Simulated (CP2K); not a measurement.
**CClF3 (SMILES FC(F)(F)Cl) at revPBE-D3(BJ)/TZV2P-MOLOPT-PBE-GTH (core potential)**

Aim: the vertical ionisation energy of CClF3 at revPBE-D3(BJ)/TZV2P-MOLOPT-PBE-GTH (core potential), from 2 runs. 

Program for the calculation: CP2K 2026.2.

1 further run of the same task is left out (set aside as unsound or not needed).

**Experimental background.**

From NIST CCCBDB, for the gas: dipole moment 0.5 D.

The runs below are set against these values where they give the same quantity.

**1. The molecule**

CClF3 has 5 atoms, charge 0, and is taken as a singlet. SMILES: `FC(F)(F)Cl`. The coordinates come from a PBE0-D4/def2-TZVP relaxation.

Bond lengths: F1–C2 1.322 Å, C2–F3 1.322 Å, C2–F4 1.322 Å, C2–Cl5 1.756 Å. Angles: F1–C2–F3 108.7°, F1–C2–F4 108.7°, F1–C2–Cl5 110.2°, F3–C2–F4 108.7°, F3–C2–Cl5 110.2°, F4–C2–Cl5 110.2°.

**2. A single-point energy at revPBE-D3(BJ)/TZV2P-MOLOPT-PBE-GTH (core potential)**

Input file molecule.xyz:

```xyz
5

F      0.213700     0.019100     1.326100
C     -0.002200    -0.082500     0.026100
F     -1.249600    -0.474600    -0.167100
F      0.811700    -0.999000    -0.468500
Cl     0.276300     1.463300    -0.758000
```

Input file job.inp:

```
&GLOBAL
 PROJECT job
 RUN_TYPE ENERGY
 PRINT_LEVEL MEDIUM
&END GLOBAL

&FORCE_EVAL
 METHOD QS
 &DFT
  BASIS_SET_FILE_NAME BASIS_MOLOPT_UZH
  POTENTIAL_FILE_NAME POTENTIAL_UZH
  &QS
   METHOD GPW
   EPS_DEFAULT 1.0E-10
  &END QS
  &MGRID
   CUTOFF 400
   REL_CUTOFF 50
   NGRIDS 4
  &END MGRID
  &POISSON
   PERIODIC NONE
   POISSON_SOLVER MULTIPOLE
  &END POISSON
  &SCF
   SCF_GUESS ATOMIC
   EPS_SCF 1.0E-06
   MAX_SCF 100
   ADDED_MOS 3
   &DIAGONALIZATION
    ALGORITHM STANDARD
   &END DIAGONALIZATION
   &MIXING
    METHOD DIRECT_P_MIXING
    ALPHA 0.4
   &END MIXING
  &END SCF
  &XC
   &XC_FUNCTIONAL
    &PBE
     PARAMETRIZATION REVPBE
    &END PBE
   &END XC_FUNCTIONAL
   &VDW_POTENTIAL
    POTENTIAL_TYPE PAIR_POTENTIAL
    &PAIR_POTENTIAL
     TYPE DFTD3(BJ)
     PARAMETER_FILE_NAME dftd3.dat
     REFERENCE_FUNCTIONAL revPBE
     R_CUTOFF 15
    &END PAIR_POTENTIAL
   &END VDW_POTENTIAL
  &END XC
  &PRINT
   &MOMENTS
    PERIODIC F
    REFERENCE COM
    MAX_MOMENT 1
   &END MOMENTS
   &MO ON
    ENERGIES T
    OCCUPATION_NUMBERS T
    NDIGITS 6
    &EACH
     QS_SCF 0
    &END EACH
    ADD_LAST NUMERIC
   &END MO
   &HIRSHFELD OFF
   &END HIRSHFELD
  &END PRINT
 &END DFT
 &SUBSYS
  &CELL
   ABC 9.1 9.5 9.1
   PERIODIC NONE
  &END CELL
  &TOPOLOGY
   COORD_FILE_NAME molecule.xyz
   COORD_FILE_FORMAT XYZ
   &CENTER_COORDINATES
   &END CENTER_COORDINATES
  &END TOPOLOGY
  &KIND F
   BASIS_SET TZV2P-MOLOPT-PBE-GTH-q7
   POTENTIAL GTH-PBE-q7
  &END KIND
  &KIND C
   BASIS_SET TZV2P-MOLOPT-PBE-GTH-q4
   POTENTIAL GTH-PBE-q4
  &END KIND
  &KIND Cl
   BASIS_SET TZV2P-MOLOPT-PBE-GTH-q7
   POTENTIAL GTH-PBE-q7
  &END KIND
 &END SUBSYS
&END FORCE_EVAL
```

Started as:

```console
$ OMP_NUM_THREADS=1 cp2k.psmp -i job.inp -o job.out
```

Log:

```text
CP2K| version string:                                       CP2K version 2026.2
[...]
 GLOBAL| Method name                                                        CP2K
[...]
 GLOBAL| Run type                                                         ENERGY
[...]
 DFT| Spin restricted Kohn-Sham (RKS) calculation                            RKS
 DFT| Multiplicity                                                             1
[...]
 DFT| Charge                                                                   0
[...]
 FUNCTIONAL| PBE:
[...]
 QS| Method:                                                                 GPW
[...]
 QS| Density cutoff [a.u.]:                                                200.0
[...]
 QS| Relative density cutoff [a.u.]:                                        25.0
[...]
                             - Atoms:                                          5
[...]
                             - Spherical basis functions:                    145
[...]
 Number of electrons:                                                         32
[...]
     1 P_Mix/Diag. 0.40E+00    1.0     0.82294735       -93.7440284818 -9.37E+01
[...]
    12 DIIS/Diag.  0.12E-05    1.1     0.00000077       -93.4912329520 -1.12E-11
  *** SCF run converged in    12 steps ***
[...]
  Overlap energy of the core charge distribution:               0.00000001946447
  Self energy of the core charge distribution:               -240.09323080223854
  Core Hamiltonian energy:                                     66.42730772836771
  Hartree energy:                                              98.92813397469953
  Exchange-correlation energy:                                -18.74608389126490
  Dispersion energy:                                           -0.00735998102176
  Total energy:                                               -93.49123295199350
[...]
                     Mulliken Population Analysis
 #  Atom  Element  Kind  Atomic population                           Net charge
       1     F        1          7.218465                             -0.218465
       2     C        2          3.183904                              0.816096
       3     F        1          7.218994                             -0.218994
       4     F        1          7.219123                             -0.219123
       5     Cl       3          7.159514                             -0.159514
 # Total charge                             32.000000                 -0.000000
[...]
  Dipole moment [Debye]
    X=  0.4064671E-01 Y=  0.2274982E+00 Z= -0.1112736E+00  Total=      0.2564944
 ENERGY| Total FORCE_EVAL ( QS ) energy [hartree]            -93.491232951993496
[...]
```

Wall time 14 s (1 thread of Arm Neoverse V1, shared host); peak memory 0.73 GiB.

**3. The doublet cation, same level**

molecule.xyz is that of step 2.

Input file calc.inp:

```
&FORCE_EVAL
   METHOD Quickstep
   &DFT
      BASIS_SET_FILE_NAME BASIS_MOLOPT_UZH
      POTENTIAL_FILE_NAME POTENTIAL_UZH
      CHARGE 1
      MULTIPLICITY 2
      UKS T
      &QS
         METHOD GPW
         EPS_DEFAULT 1.0E-10
      &END QS
      &MGRID
         CUTOFF 400
         REL_CUTOFF 50
         NGRIDS 4
      &END MGRID
      &POISSON
         PERIODIC NONE
         POISSON_SOLVER MULTIPOLE
      &END POISSON
      &SCF
         SCF_GUESS ATOMIC
         EPS_SCF 1.0E-06
         MAX_SCF 50
         &OT ON
            MINIMIZER DIIS
            PRECONDITIONER FULL_ALL
         &END OT
         &OUTER_SCF
            EPS_SCF 1.0E-06
            MAX_SCF 8
         &END OUTER_SCF
      &END SCF
      &XC
         &XC_FUNCTIONAL
            &PBE
               PARAMETRIZATION REVPBE
            &END PBE
         &END XC_FUNCTIONAL
         &VDW_POTENTIAL
            POTENTIAL_TYPE PAIR_POTENTIAL
            &PAIR_POTENTIAL
               TYPE DFTD3(BJ)
               PARAMETER_FILE_NAME dftd3.dat
               REFERENCE_FUNCTIONAL revPBE
               R_CUTOFF 15
            &END PAIR_POTENTIAL
         &END VDW_POTENTIAL
      &END XC
      &PRINT
         &MOMENTS
            PERIODIC F
            REFERENCE COM
            MAX_MOMENT 1
         &END MOMENTS
         &MO_CUBES
            NLUMO 3
            NHOMO -1
            WRITE_CUBE F
         &END MO_CUBES
         &HIRSHFELD OFF
         &END HIRSHFELD
      &END PRINT
   &END DFT
   &SUBSYS
      &CELL
         ABC [angstrom] 9.1 9.5 9.1
         PERIODIC NONE
      &END CELL
      &TOPOLOGY
         COORD_FILE_NAME molecule.xyz
         COORD_FILE_FORMAT XYZ
         &CENTER_COORDINATES
         &END CENTER_COORDINATES
      &END TOPOLOGY
      &KIND F
         BASIS_SET TZV2P-MOLOPT-PBE-GTH-q7
         POTENTIAL GTH-PBE-q7
      &END KIND
      &KIND C
         BASIS_SET TZV2P-MOLOPT-PBE-GTH-q4
         POTENTIAL GTH-PBE-q4
      &END KIND
      &KIND Cl
         BASIS_SET TZV2P-MOLOPT-PBE-GTH-q7
         POTENTIAL GTH-PBE-q7
      &END KIND
   &END SUBSYS
&END FORCE_EVAL

&GLOBAL
   PROJECT calc
   RUN_TYPE ENERGY
   PRINT_LEVEL MEDIUM
&END GLOBAL
```

Started as:

```console
$ OMP_NUM_THREADS=1 cp2k.psmp -i calc.inp -o calc.out
```

Log, shortened:

```text
CP2K| version string:                                       CP2K version 2026.2
[...]
 GLOBAL| Method name                                                        CP2K
[...]
 GLOBAL| Run type                                                         ENERGY
[...]
 DFT| Spin unrestricted (spin-polarized) Kohn-Sham calculation               UKS
 DFT| Multiplicity                                                             2
[...]
 DFT| Charge                                                                   1
[...]
 FUNCTIONAL| PBE:
[...]
 QS| Method:                                                                 GPW
[...]
 QS| Density cutoff [a.u.]:                                                200.0
[...]
 QS| Relative density cutoff [a.u.]:                                        25.0
[...]
                             - Atoms:                                          5
[...]
                             - Spherical basis functions:                    145
[...]
 Number of electrons:                                                         16
[...]
     1 OT DIIS     0.15E+00    1.7     0.06323401       -90.6541622559 -9.07E+01
[...]
    26 OT DIIS     0.15E+00    1.7     0.00000081       -93.0348042013 -5.69E-08
  *** SCF run converged in    26 steps ***
[...]
  Overlap energy of the core charge distribution:               0.00000001946447
  Self energy of the core charge distribution:               -240.09323080223854
  Core Hamiltonian energy:                                     65.88868865178119
  Hartree energy:                                              99.53352088859992
  Exchange-correlation energy:                                -18.35642297783659
  Dispersion energy:                                           -0.00735998102176
  Total energy:                                               -93.03480420125130
[...]
                     Mulliken Population Analysis
 #  Atom  Element  Kind  Atomic population (alpha,beta) Net charge  Spin moment
       1     F        1         3.615998     3.496923    -0.112921     0.119075
       2     C        2         1.544335     1.560534     0.895132    -0.016199
       3     F        1         3.600461     3.538826    -0.139287     0.061635
[...]
  Dipole moment [Debye]
    X=  0.5293789E+00 Y=  0.2847827E+01 Z= -0.1248910E+01  Total=      3.1543840
[...]
 HOMO - LUMO gap [eV] :    0.231558
 ENERGY| Total FORCE_EVAL ( QS ) energy [hartree]            -93.034804201251305
[...]
```

Run time: 2.3 min. Hardware: 1 thread of Arm Neoverse V1, shared host; peak memory 0.93 GiB.

**4. Summary of results**

At revPBE-D3(BJ)/TZV2P-MOLOPT-PBE-GTH (core potential):

| quantity | value |
| --- | --- |
| singlet CClF3: total energy | -93.49123 Eh |
| singlet CClF3: dipole moment | 0.26 D |
| singlet CClF3: HOMO energy | -8.40 eV |
| singlet CClF3: LUMO energy | -1.11 eV |
| singlet CClF3: HOMO–LUMO gap | 7.29 eV |
| singlet CClF3: dispersion energy | -19.32 kJ/mol |
| doublet cation: total energy | -93.03480 Eh |
| doublet cation: HOMO energy (highest over α and β) | -16.49 eV |
| doublet cation: LUMO energy (lowest over α and β) | -16.26 eV |
| doublet cation: dispersion energy | -19.32 kJ/mol |
| doublet cation: ⟨S²⟩ | 0.753 |
| vertical ionisation energy (to the doublet cation) | 12.420 eV |

What this shows: Removing an electron at fixed nuclei costs 12.42 eV (286 kcal/mol). −ε(HOMO) before ionisation, 8.40 eV, is 4.02 eV below this ionisation energy. At revPBE-D3(BJ)/TZV2P-MOLOPT-PBE-GTH: Experiment gives 0.50 D for the dipole moment (NIST CCCBDB), so the computed value is 0.24 D (49 %) too low.
